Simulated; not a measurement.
**The lithium atom (doublet): density functionals in 6-31++G****

Aim: run the lithium atom (doublet) with a set of functionals in one basis and compare levels, spin and time.

The runs use an electronic-structure code, Gaussian basis; 6-31++G**, all electrons in the functionals, frozen cores in the correlation of double hybrids and RPA.

Plan: SPW92, PBE, BLYP, revPBE, r2SCAN, B97M-V, PBE0, B3LYP, r2SCANh, r2SCAN0, BHLYP, CAM-B3LYP, wB97X-V, wB97M-V, HSE06, B2PLYP, PBE-QIDH, RPA-PBE.

6 further runs of the same task are left out: 6 set aside as unsound or not needed.

## (1) The atom

A free atom, in its lowest state of this spin that the program finds.

1 atom, charge 0, spin multiplicity 2.

No dispersion term is added; B97M-V, wB97X-V, wB97M-V hold VV10 nonlocal correlation. B3LYP takes the VWN-RPA correlation. HSE06 is the plane-wave form.

## (2) SPW92 (unrestricted)

The input, in.yaml:

```yaml
crystal:
  periodic: [false, false, false]
  atoms:
    - {symbol: Li, position_ang: [0.000000, 0.000000, 0.000000]}
basis:
  gaussian: {orbitals: "6-31++G**"}
magnetization: {spin_polarized: true, initial_magnetization: 1}
hamiltonian: {xc: {name: SPW92}}
```

Run with:

```sh
$ dft run in.yaml --threads 1 --pin off --events-out ev --progress --plain --max-ram 2393MiB
```

What it wrote:

```text
Functional definition: SPW92
  name "SPW92"
  cite "Dirac, Proc. Camb. Phil. Soc. 26, 376 (1930) doi:10.1017/S0305004100016108"
  cite "Slater, Phys. Rev. 81, 385 (1951) doi:10.1103/PhysRev.81.385"
  cite "Perdew & Wang, Phys. Rev. B 45, 13244 (1992) doi:10.1103/PhysRevB.45.13244"
  exchange = slater_x
  correlation = pw_c
124 factors; their error is unknown
mean field evaluation 1: about -199.7569 eV, gradient 9.7e-2 eV
mean field evaluation 2: about -199.7471 eV, gradient 7.4e-2 eV
mean field evaluation 4: about -199.7471 eV, gradient 1.4e-4 eV
mean field evaluation 8: about -198.0566 eV, gradient 5.9e-1 eV
mean field -199.74710793 eV, -7.3405708228 hartree, gradient 6.8e-6 eV, S^2 0.750003; 0 other end points of the search recorded, 0 dependent functions left out
reference -199.74716836 eV, -7.3405730437 hartree; 2, 1 occupied and 17, 18 virtual orbitals, 124 factors
Total energy: -199.74716836 eV, -7.3405730437 hartree
```

It took 0.12 s on 1 thread of Arm Neoverse V2, shared host.

From the report: ⟨S²⟩ of the determinant 0.750 (pure doublet: 0.75).

## (3) PBE (unrestricted)

in.yaml: that of step 2 with these lines changed.

```diff
@@ -7,2 +7,3 @@
 magnetization: {spin_polarized: true, initial_magnetization: 1}
-hamiltonian: {xc: {name: SPW92}}
+hamiltonian: {xc: {name: PBE}}
+output: {orbitals: {seedname: orbitals}}
```

Launched as before.

What it wrote:

```text
Functional definition: PBE
  name "PBE"
  cite "Perdew, Burke & Ernzerhof, Phys. Rev. Lett. 77, 3865 (1996) doi:10.1103/PhysRevLett.77.3865"
  parent pbe
  parameter kappa = 0.804
  parameter beta = 0.06672455060314922
  exchange = pbe_x(kappa = kappa, mu = beta*pi^2/3)
  correlation = pbe_c(beta = beta)
124 factors; their error is unknown
mean field evaluation 1: about -203.0117 eV, gradient 4.0e-1 eV
mean field evaluation 2: about -203.0131 eV, gradient 5.1e-2 eV
mean field evaluation 4: about -203.0025 eV, gradient 1.2e-3 eV
mean field evaluation 8: about -201.3557 eV, gradient 4.9e-1 eV
mean field -203.00249869 eV, -7.4602042269 hartree, gradient 6.4e-5 eV, S^2 0.750000; 0 other end points of the search recorded, 0 dependent functions left out
reference -203.00257012 eV, -7.4602068519 hartree; 2, 1 occupied and 17, 18 virtual orbitals, 124 factors
Total energy: -203.00257012 eV, -7.4602068519 hartree
```

Run time: 0.27 s. Hardware: 1 thread of Arm Neoverse V2, shared host.

From the report: ⟨S²⟩ of the determinant 0.750 (pure doublet: 0.75).

## (4) BLYP (unrestricted)

in.yaml: that of step 3 with these lines changed.

```diff
@@ -7,3 +7,2 @@
 magnetization: {spin_polarized: true, initial_magnetization: 1}
-hamiltonian: {xc: {name: PBE}}
-output: {orbitals: {seedname: orbitals}}
+hamiltonian: {xc: {name: BLYP}}
```

Same command.

What it wrote:

```text
Functional definition: BLYP
  name "BLYP"
  cite "Becke, Phys. Rev. A 38, 3098 (1988) doi:10.1103/PhysRevA.38.3098"
  cite "Lee, Yang & Parr, Phys. Rev. B 37, 785 (1988) doi:10.1103/PhysRevB.37.785"
  parameter beta = 0.0042
  parameter a = 0.04918
  parameter b = 0.132
  parameter c = 0.2533
  parameter d = 0.349
  exchange = b88_x(beta = beta)
  correlation = lyp_c(a = a, b = b, c = c, d = d)
124 factors; their error is unknown
mean field evaluation 1: about -203.5620 eV, gradient 2.3e-1 eV
mean field evaluation 2: about -203.5625 eV, gradient 2.0e-2 eV
mean field evaluation 4: about -203.5523 eV, gradient 2.7e-3 eV
mean field evaluation 8: about -203.5523 eV, gradient 7.0e-6 eV
mean field -203.55234605 eV, -7.4804107448 hartree, gradient 7.0e-6 eV, S^2 0.750002; 0 other end points of the search recorded, 0 dependent functions left out
reference -203.55263158 eV, -7.4804212377 hartree; 2, 1 occupied and 17, 18 virtual orbitals, 124 factors
Total energy: -203.55263158 eV, -7.4804212377 hartree
```

It took 0.27 s on 1 thread of Arm Neoverse V2, shared host.

From the report: ⟨S²⟩ of the determinant 0.750 (pure doublet: 0.75).

## (5) revPBE (unrestricted)

in.yaml: that of step 4 with these lines changed.

```diff
@@ -7,2 +7,2 @@
 magnetization: {spin_polarized: true, initial_magnetization: 1}
-hamiltonian: {xc: {name: BLYP}}
+hamiltonian: {xc: {name: revPBE}}
```

The command is unchanged.

What it wrote:

```text
Functional definition: revPBE
  name "revPBE"
  cite "Zhang & Yang, Phys. Rev. Lett. 80, 890 (1998) doi:10.1103/PhysRevLett.80.890"
  cite "Perdew, Burke & Ernzerhof, Phys. Rev. Lett. 77, 3865 (1996) doi:10.1103/PhysRevLett.77.3865"
  parameter kappa = 1.245
  parameter beta = 0.06672455060314922
  exchange = pbe_x(kappa = kappa, mu = beta*pi^2/3)
  correlation = pbe_c(beta = beta)
124 factors; their error is unknown
mean field evaluation 1: about -203.6872 eV, gradient 4.8e-1 eV
mean field evaluation 2: about -203.6895 eV, gradient 7.6e-2 eV
mean field evaluation 4: about -203.6788 eV, gradient 2.6e-3 eV
mean field evaluation 8: about -202.0586 eV, gradient 4.9e-1 eV
mean field -203.67879354 eV, -7.4850576043 hartree, gradient 4.8e-5 eV, S^2 0.750001; 0 other end points of the search recorded, 0 dependent functions left out
reference -203.67888161 eV, -7.4850608407 hartree; 2, 1 occupied and 17, 18 virtual orbitals, 124 factors
Total energy: -203.67888161 eV, -7.4850608407 hartree
```

Run time: 0.27 s. Hardware: 1 thread of Arm Neoverse V2, shared host.

From the report: ⟨S²⟩ of the determinant 0.750 (pure doublet: 0.75).

## (6) r2SCAN (unrestricted)

in.yaml: that of step 5 with these lines changed.

```diff
@@ -7,2 +7,2 @@
 magnetization: {spin_polarized: true, initial_magnetization: 1}
-hamiltonian: {xc: {name: revPBE}}
+hamiltonian: {xc: {name: r2SCAN}}
```

Launched as before.

What it wrote:

```text
Functional definition: r2SCAN
  name "r2SCAN"
  cite "Furness, Kaplan, Ning, Perdew & Sun, J. Phys. Chem. Lett. 11, 8208 (2020) doi:10.1021/acs.jpclett.0c02405"
  cite "Furness, Kaplan, Ning, Perdew & Sun, J. Phys. Chem. Lett. 11, 9248 (2020) doi:10.1021/acs.jpclett.0c03077"
  parent r2scan
  parameter k0 = 0.174
  parameter k1 = 0.065
  parameter a1 = 4.9479
  exchange = r2scan_x(k0 = k0, k1 = k1, a1 = a1)
  correlation = r2scan_c
124 factors; their error is unknown
mean field evaluation 1: about -203.5023 eV, gradient 3.3e-1 eV
mean field evaluation 2: about -203.5038 eV, gradient 4.7e-2 eV
mean field evaluation 4: about -203.4927 eV, gradient 6.2e-3 eV
mean field evaluation 8: about -203.4927 eV, gradient 3.8e-5 eV
mean field -203.49269580 eV, -7.4782186384 hartree, gradient 3.8e-5 eV, S^2 0.750020; 0 other end points of the search recorded, 0 dependent functions left out
reference -203.49273877 eV, -7.4782202176 hartree; 2, 1 occupied and 17, 18 virtual orbitals, 124 factors
Total energy: -203.49273877 eV, -7.4782202176 hartree
```

Run time: 0.6 s. Hardware: 1 thread of Arm Neoverse V2, shared host.

From the report: ⟨S²⟩ of the determinant 0.750 (pure doublet: 0.75).

## (7) B97M-V (unrestricted)

in.yaml: that of step 6 with these lines changed.

```diff
@@ -7,2 +7,2 @@
 magnetization: {spin_polarized: true, initial_magnetization: 1}
-hamiltonian: {xc: {name: r2SCAN}}
+hamiltonian: {xc: {name: B97M-V}}
```

The command is unchanged.

What it wrote:

```text
Functional definition: B97M-V
  name "B97M-V"
  cite "Mardirossian & Head-Gordon, J. Chem. Phys. 142, 074111 (2015) doi:10.1063/1.4907719"
  cite "Becke, J. Chem. Phys. 107, 8554 (1997) doi:10.1063/1.475007"
  cite "Vydrov & Van Voorhis, J. Chem. Phys. 133, 244103 (2010) doi:10.1063/1.3521275"
  # Of w^i u^j: cxij and so on, Table III.
  parameter cx00 = 1.000
  parameter cx01 = 1.308
  parameter cx02 = 1.901
  parameter cx10 = 0.416
  parameter cx11 = 3.070
  parameter css00 = 1.000
  parameter css02 = -1.855
  parameter css10 = -5.668
  parameter css32 = -20.497
  parameter css42 = -20.364
  parameter cos00 = 1.000
  parameter cos01 = 1.573
  parameter cos03 = -6.298
  parameter cos10 = 2.535
  parameter cos32 = -6.427
  parameter b = 6.0
  parameter c = 0.01
  gx(w, u) = cx00 + cx01*u + cx02*u^2 + (cx10 + cx11*u)*w
  gss(w, u) = css00 + css02*u^2 + css10*w + (css32*w^3 + css42*w^4)*u^2
  gos(w, u) = cos00 + cos01*u + cos03*u^3 + cos10*w + cos32*w^3*u^2
  exchange = spin_sum(e_x_unif_s*gx(b97_w, b97_u_x))
  correlation = spin_sum(e_c_pw_mod_same_spin*gss(b97_w, b97_u_same))
      + integral(e_c_pw_mod_opposite_spin*gos(b97_w_opposite, b97_u_opposite)) + vv10(b, c)
124 factors; their error is unknown
mean field evaluation 1: about -204.1303 eV, gradient 2.3e0 eV
mean field evaluation 2: about -204.2696 eV, gradient 9.4e-1 eV
mean field evaluation 4: about -204.2865 eV, gradient 8.6e-2 eV
mean field evaluation 8: about -204.2760 eV, gradient 2.8e-3 eV
mean field -204.27603286 eV, -7.5070057444 hartree, gradient 2.4e-5 eV, S^2 0.750122; 0 other end points of the search recorded, 0 dependent functions left out
reference -204.27615373 eV, -7.5070101861 hartree; 2, 1 occupied and 17, 18 virtual orbitals, 124 factors
Total energy: -204.27615373 eV, -7.5070101861 hartree
```

Wall time 0.96 s (1 thread of Arm Neoverse V2, shared host).

From the report: ⟨S²⟩ of the determinant 0.750 (pure doublet: 0.75).

## (8) PBE0 (unrestricted)

in.yaml: that of step 7 with these lines changed.

```diff
@@ -7,2 +7,3 @@
 magnetization: {spin_polarized: true, initial_magnetization: 1}
-hamiltonian: {xc: {name: B97M-V}}
+hamiltonian: {xc: {name: PBE0}}
+output: {orbitals: {seedname: orbitals}}
```

Launched as before.

What it wrote:

```text
Functional definition: PBE0
  name "PBE0"
  cite "Adamo & Barone, J. Chem. Phys. 110, 6158 (1999) doi:10.1063/1.478522"
  cite "Perdew, Burke & Ernzerhof, Phys. Rev. Lett. 77, 3865 (1996) doi:10.1103/PhysRevLett.77.3865"
  parent pbe
  parameter a = 0.25
  parameter kappa = 0.804
  parameter beta = 0.06672455060314922
  exchange = (1 - a)*pbe_x(kappa = kappa, mu = beta*pi^2/3) + a*exact_x
  correlation = pbe_c(beta = beta)
124 factors; their error is unknown
mean field evaluation 1: about -203.1555 eV, gradient 4.4e-1 eV
mean field evaluation 2: about -203.1615 eV, gradient 1.1e-1 eV
mean field evaluation 4: about -203.1524 eV, gradient 6.3e-2 eV
mean field evaluation 8: about -203.1524 eV, gradient 1.4e-4 eV
mean field -203.15243342 eV, -7.4657142265 hartree, gradient 7.7e-6 eV, S^2 0.750000; 0 other end points of the search recorded, 0 dependent functions left out
reference -203.15248517 eV, -7.4657161285 hartree; 2, 1 occupied and 17, 18 virtual orbitals, 124 factors
Total energy: -203.15248517 eV, -7.4657161285 hartree
```

Wall time 0.27 s (1 thread of Arm Neoverse V2, shared host).

From the report: ⟨S²⟩ of the determinant 0.750 (pure doublet: 0.75).

## (9) B3LYP (unrestricted)

in.yaml: that of step 8 with these lines changed.

```diff
@@ -7,3 +7,2 @@
 magnetization: {spin_polarized: true, initial_magnetization: 1}
-hamiltonian: {xc: {name: PBE0}}
-output: {orbitals: {seedname: orbitals}}
+hamiltonian: {xc: {name: B3LYP}}
```

Launched as before.

What it wrote:

```text
Functional definition: B3LYP
  name "B3LYP"
  cite "Stephens, Devlin, Chabalowski & Frisch, J. Phys. Chem. 98, 11623 (1994) doi:10.1021/j100096a001"
  cite "Becke, Phys. Rev. A 38, 3098 (1988) doi:10.1103/PhysRevA.38.3098"
  cite "Lee, Yang & Parr, Phys. Rev. B 37, 785 (1988) doi:10.1103/PhysRevB.37.785"
  cite "Vosko, Wilk & Nusair, Can. J. Phys. 58, 1200 (1980) doi:10.1139/p80-159"
  parameter a0 = 0.2
  parameter ax = 0.72
  parameter ac = 0.81
  exchange = (1 - a0 - ax)*slater_x + ax*b88_x + a0*exact_x
  correlation = (1 - ac)*vwn_rpa_c + ac*lyp_c
124 factors; their error is unknown
mean field evaluation 1: about -203.8522 eV, gradient 2.8e-1 eV
mean field evaluation 2: about -203.8550 eV, gradient 4.6e-2 eV
mean field evaluation 4: about -203.8458 eV, gradient 3.8e-3 eV
mean field evaluation 8: about -203.8458 eV, gradient 8.9e-6 eV
mean field -203.84576518 eV, -7.4911936987 hartree, gradient 8.9e-6 eV, S^2 0.750003; 0 other end points of the search recorded, 0 dependent functions left out
reference -203.84598738 eV, -7.4912018646 hartree; 2, 1 occupied and 17, 18 virtual orbitals, 124 factors
Total energy: -203.84598738 eV, -7.4912018646 hartree
```

Wall time 0.27 s (1 thread of Arm Neoverse V2, shared host).

From the report: ⟨S²⟩ of the determinant 0.750 (pure doublet: 0.75).

## (10) r2SCANh (unrestricted)

in.yaml: that of step 9 with these lines changed.

```diff
@@ -7,2 +7,2 @@
 magnetization: {spin_polarized: true, initial_magnetization: 1}
-hamiltonian: {xc: {name: B3LYP}}
+hamiltonian: {xc: {name: r2SCANh}}
```

Launched as before.

What it wrote:

```text
Functional definition: r2SCANh
  name "r2SCANh"
  cite "Bursch, Neugebauer, Ehlert & Grimme, J. Chem. Phys. 156, 134105 (2022) doi:10.1063/5.0086040"
  cite "Furness, Kaplan, Ning, Perdew & Sun, J. Phys. Chem. Lett. 11, 8208 (2020) doi:10.1021/acs.jpclett.0c02405"
  cite "Furness, Kaplan, Ning, Perdew & Sun, J. Phys. Chem. Lett. 11, 9248 (2020) doi:10.1021/acs.jpclett.0c03077"
  parent r2scan
  parameter a = 0.1
  parameter k0 = 0.174
  parameter k1 = 0.065
  parameter a1 = 4.9479
  exchange = (1 - a)*r2scan_x(k0 = k0, k1 = k1, a1 = a1) + a*exact_x
  correlation = r2scan_c
124 factors; their error is unknown
mean field evaluation 1: about -203.4970 eV, gradient 3.6e-1 eV
mean field evaluation 2: about -203.5002 eV, gradient 5.5e-2 eV
mean field evaluation 4: about -203.4896 eV, gradient 7.4e-3 eV
mean field evaluation 8: about -203.4896 eV, gradient 7.8e-5 eV
mean field -203.48957630 eV, -7.4781039990 hartree, gradient 7.8e-5 eV, S^2 0.750017; 0 other end points of the search recorded, 0 dependent functions left out
reference -203.48961708 eV, -7.4781054976 hartree; 2, 1 occupied and 17, 18 virtual orbitals, 124 factors
Total energy: -203.48961708 eV, -7.4781054976 hartree
```

It took 0.6 s on 1 thread of Arm Neoverse V2, shared host.

From the report: ⟨S²⟩ of the determinant 0.750 (pure doublet: 0.75).

## (11) r2SCAN0 (unrestricted)

in.yaml: that of step 10 with these lines changed.

```diff
@@ -7,2 +7,2 @@
 magnetization: {spin_polarized: true, initial_magnetization: 1}
-hamiltonian: {xc: {name: r2SCANh}}
+hamiltonian: {xc: {name: r2SCAN0}}
```

Same command.

What it wrote:

```text
Functional definition: r2SCAN0
  name "r2SCAN0"
  cite "Bursch, Neugebauer, Ehlert & Grimme, J. Chem. Phys. 156, 134105 (2022) doi:10.1063/5.0086040"
  cite "Furness, Kaplan, Ning, Perdew & Sun, J. Phys. Chem. Lett. 11, 8208 (2020) doi:10.1021/acs.jpclett.0c02405"
  cite "Furness, Kaplan, Ning, Perdew & Sun, J. Phys. Chem. Lett. 11, 9248 (2020) doi:10.1021/acs.jpclett.0c03077"
  parent r2scan
  parameter a = 0.25
  parameter k0 = 0.174
  parameter k1 = 0.065
  parameter a1 = 4.9479
  exchange = (1 - a)*r2scan_x(k0 = k0, k1 = k1, a1 = a1) + a*exact_x
  correlation = r2scan_c
124 factors; their error is unknown
mean field evaluation 1: about -203.4885 eV, gradient 4.2e-1 eV
mean field evaluation 2: about -203.4949 eV, gradient 8.3e-2 eV
mean field evaluation 4: about -203.4853 eV, gradient 1.0e-2 eV
mean field evaluation 8: about -203.4853 eV, gradient 2.0e-4 eV
mean field -203.48529620 eV, -7.4779467081 hartree, gradient 1.3e-5 eV, S^2 0.750013; 0 other end points of the search recorded, 0 dependent functions left out
reference -203.48533269 eV, -7.4779480492 hartree; 2, 1 occupied and 17, 18 virtual orbitals, 124 factors
Total energy: -203.48533269 eV, -7.4779480492 hartree
```

Wall time 0.66 s (1 thread of Arm Neoverse V2, shared host).

From the report: ⟨S²⟩ of the determinant 0.750 (pure doublet: 0.75).

## (12) BHLYP (unrestricted)

in.yaml: that of step 11 with these lines changed.

```diff
@@ -7,2 +7,2 @@
 magnetization: {spin_polarized: true, initial_magnetization: 1}
-hamiltonian: {xc: {name: r2SCAN0}}
+hamiltonian: {xc: {name: BHLYP}}
```

Launched as before.

What it wrote:

```text
Functional definition: BHLYP
  name "BHLYP"
  cite "Becke, J. Chem. Phys. 98, 1372 (1993) doi:10.1063/1.464304"
  cite "Becke, Phys. Rev. A 38, 3098 (1988) doi:10.1103/PhysRevA.38.3098"
  cite "Lee, Yang & Parr, Phys. Rev. B 37, 785 (1988) doi:10.1103/PhysRevB.37.785"
  parameter a = 0.5
  exchange = (1 - a)*b88_x + a*exact_x
  correlation = lyp_c
124 factors; their error is unknown
mean field evaluation 1: about -203.6065 eV, gradient 4.9e-1 eV
mean field evaluation 2: about -203.6180 eV, gradient 1.4e-1 eV
mean field evaluation 4: about -203.6113 eV, gradient 5.8e-2 eV
mean field evaluation 8: about -203.6113 eV, gradient 4.0e-5 eV
mean field -203.61127519 eV, -7.4825763506 hartree, gradient 3.9e-5 eV, S^2 0.750008; 0 other end points of the search recorded, 0 dependent functions left out
reference -203.61142305 eV, -7.4825817843 hartree; 2, 1 occupied and 17, 18 virtual orbitals, 124 factors
Total energy: -203.61142305 eV, -7.4825817843 hartree
```

Wall time 0.21 s (1 thread of Arm Neoverse V2, shared host).

From the report: ⟨S²⟩ of the determinant 0.750 (pure doublet: 0.75).

## (13) CAM-B3LYP (unrestricted)

in.yaml: that of step 12 with these lines changed.

```diff
@@ -7,2 +7,2 @@
 magnetization: {spin_polarized: true, initial_magnetization: 1}
-hamiltonian: {xc: {name: BHLYP}}
+hamiltonian: {xc: {name: CAM-B3LYP}}
```

Launched as before.

What it wrote:

```text
Functional definition: CAM-B3LYP
  name "CAM-B3LYP"
  cite "Yanai, Tew & Handy, Chem. Phys. Lett. 393, 51 (2004) doi:10.1016/j.cplett.2004.06.011"
  cite "Iikura, Tsuneda, Yanai & Hirao, J. Chem. Phys. 115, 3540 (2001) doi:10.1063/1.1383587"
  cite "Becke, Phys. Rev. A 38, 3098 (1988) doi:10.1103/PhysRevA.38.3098"
  cite "Lee, Yang & Parr, Phys. Rev. B 37, 785 (1988) doi:10.1103/PhysRevB.37.785"
  cite "Vosko, Wilk & Nusair, Can. J. Phys. 58, 1200 (1980) doi:10.1139/p80-159"
  parameter alpha = 0.19
  parameter beta = 0.46
  parameter omega = 0.33/bohr
  parameter ac = 0.81
  # Exact exchange under (alpha + beta erf(omega r))/r, Becke's under what is left of 1/r.
  exchange = (1 - alpha - beta)*b88_x + beta*b88_x_sr(omega) + alpha*exact_x + beta*exact_x_lr(omega)
  correlation = (1 - ac)*vwn5_c + ac*lyp_c
124 factors; their error is unknown
54 factors; integrals over basis functions are off by at most 2.1e-4 eV
mean field evaluation 1: about -203.2489 eV, gradient 5.8e-1 eV
mean field evaluation 2: about -203.2651 eV, gradient 2.0e-1 eV
mean field evaluation 4: about -203.2675 eV, gradient 6.1e-3 eV
mean field evaluation 8: about -203.2583 eV, gradient 4.0e-4 eV
mean field -203.25829134 eV, -7.4696044332 hartree, gradient 6.1e-5 eV, S^2 0.750003; 0 other end points of the search recorded, 0 dependent functions left out
reference -203.25839423 eV, -7.4696082143 hartree; 2, 1 occupied and 17, 18 virtual orbitals, 124 factors
Total energy: -203.25839423 eV, -7.4696082143 hartree
```

It took 0.36 s on 1 thread of Arm Neoverse V2, shared host.

From the report: ⟨S²⟩ of the determinant 0.750 (pure doublet: 0.75).

## (14) wB97X-V (unrestricted)

in.yaml: that of step 13 with these lines changed.

```diff
@@ -7,2 +7,2 @@
 magnetization: {spin_polarized: true, initial_magnetization: 1}
-hamiltonian: {xc: {name: CAM-B3LYP}}
+hamiltonian: {xc: {name: wB97X-V}}
```

Same command.

What it wrote:

```text
Functional definition: wB97X-V
  name "wB97X-V"
  cite "Mardirossian & Head-Gordon, Phys. Chem. Chem. Phys. 16, 9904 (2014) doi:10.1039/C3CP54374A"
  cite "Becke, J. Chem. Phys. 107, 8554 (1997) doi:10.1063/1.475007"
  cite "Vydrov & Van Voorhis, J. Chem. Phys. 133, 244103 (2010) doi:10.1063/1.3521275"
  parameter omega = 0.3/bohr
  parameter cx = 0.167
  parameter cx1 = 0.603
  parameter cx2 = 1.194
  parameter css0 = 0.556
  parameter css1 = -0.257
  parameter cos0 = 1.219
  parameter cos1 = -1.850
  parameter b = 6.0
  parameter c = 0.01
  exchange = spin_sum(e_x_unif_sr(omega)*poly(b97_u_x, 1 - cx, cx1, cx2)) + cx*exact_x_sr(omega) + exact_x_lr(omega)
  correlation = spin_sum(e_c_pw_same_spin*poly(b97_u_same, css0, css1))
      + integral(e_c_pw_opposite_spin*poly(b97_u_opposite, cos0, cos1)) + vv10(b, c)
124 factors; their error is unknown
54 factors; integrals over basis functions are off by at most 1.6e-4 eV
mean field evaluation 1: about -203.4552 eV, gradient 7.3e-1 eV
mean field evaluation 2: about -203.4551 eV, gradient 7.3e-1 eV
mean field evaluation 4: about -203.4856 eV, gradient 1.9e-2 eV
mean field evaluation 8: about -203.4760 eV, gradient 5.0e-4 eV
mean field -203.47599634 eV, -7.4776049444 hartree, gradient 3.7e-6 eV, S^2 0.750002; 0 other end points of the search recorded, 0 dependent functions left out
reference -203.47600150 eV, -7.4776051343 hartree; 2, 1 occupied and 17, 18 virtual orbitals, 124 factors
Total energy: -203.47600150 eV, -7.4776051343 hartree
```

Run time: 1 s. Hardware: 1 thread of Arm Neoverse V2, shared host.

From the report: ⟨S²⟩ of the determinant 0.750 (pure doublet: 0.75).

[end of part 1 of 2]
